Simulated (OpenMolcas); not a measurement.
# PN (phosphorus nitride): BHLYP/aug-cc-pVTZ

We compute energy and forces of PN (phosphorus nitride). 

Program for the calculation: OpenMolcas 26.06.

**Experimental background.**

From NIST CCCBDB, for the gas: dipole moment 2.75 D.

How close the calculation comes is told below.

## 1. The system as given

PN has 2 atoms, charge 0, and is taken as a singlet. SMILES: `N#P`. Geometry: the measured bond length.

Bond lengths: N1–P2 1.491 Å.

## 2. Energy and gradient at BHLYP/aug-cc-pVTZ

File struct.xyz:

```xyz
2

N      0.000000     0.000000     0.000000
P      0.000000     0.000000     1.490866
```

File job.inp:

```
* NP Kohn-Sham DFT
>>> EXPORT MOLCAS_PRINT=2
&GATEWAY
BasLib=$CurrDir
Coord=struct.xyz
Basis=aug-cc-pVTZ
Group=NoSym
&SEWARD
GridInput
Grid=UltraFine
End of Grid
&SCF
KSDFT=HYB_GGA_XC_BHANDHLYP
Thresholds=1e-10 1e-07 1e-07 1e-05
PrOrbitals=0
&ALASKA
```

The basis set aug-cc-pVTZ is read from a file made from the Basis Set Exchange's data (not shown).

The run is started by

```console
export MOLCAS_MEM=1860
pymolcas job.inp > job.log
```

The log of the run:

```text
--- Start Module: gateway ---
[...]
--- Stop Module: gateway /rc=_RC_ALL_IS_WELL_ ---
[...]
      Basis functions           96
[...]
--- Start Module: scf ---
[...]
       Convergence after  15 Iterations
[...]
::    Total KS-DFT energy                            -396.0588000469
[...]
      Total spin, S                                     0.0000000000
[...]
      Total electronic charge=   22.000000
      Total            charge=   -0.000000
[...]
      Dipole Moment (debye):
      Origin of the operator (angstrom)=    0.0000    0.0000    1.0267
                   X= -4.3622E-15               Y= -5.3475E-16               Z=  3.0490E+00           Total=  3.0490E+00
      Quadrupole Moment (debye*angstrom):
[...]
--- Stop Module: scf /rc=_RC_ALL_IS_WELL_ ---
[...]
--- Start Module: alaska ---
[...]
 *              Molecular gradients               *
 **************************************************
  Irreducible representation: a
 ------------------------------------------------------------------------------------------
                              X                       Y                       Z
 ------------------------------------------------------------------------------------------
  N1               -1.35666154106903E-14    1.16173103014343E-13   -3.30084964321955E-02
  P2                1.35714951674994E-14   -1.16169416726957E-13    3.30084964321955E-02
 ------------------------------------------------------------------------------------------
--- Stop Module: alaska /rc=_RC_ALL_IS_WELL_ ---
[...]
```

Run time: 18 s. Hardware: 1 thread of Arm Neoverse V1, shared host; peak memory 0.53 GiB.

## 3. Results

Level: BHLYP/aug-cc-pVTZ.

| quantity | value |
| --- | --- |
| total energy | -396.05880 Eh |
| dipole moment | 3.05 D |
| HOMO energy | -10.51 eV |
| LUMO energy | -1.45 eV |
| HOMO–LUMO gap | 9.06 eV |
| largest force on an atom | 1.697 eV/Å |

In words: The largest force is 1.70 eV/Å: the shape isn't a stationary point for this species at this level. The measured dipole moment is 2.75 D (NIST CCCBDB); the computed value is 0.30 D (11 %) too high.
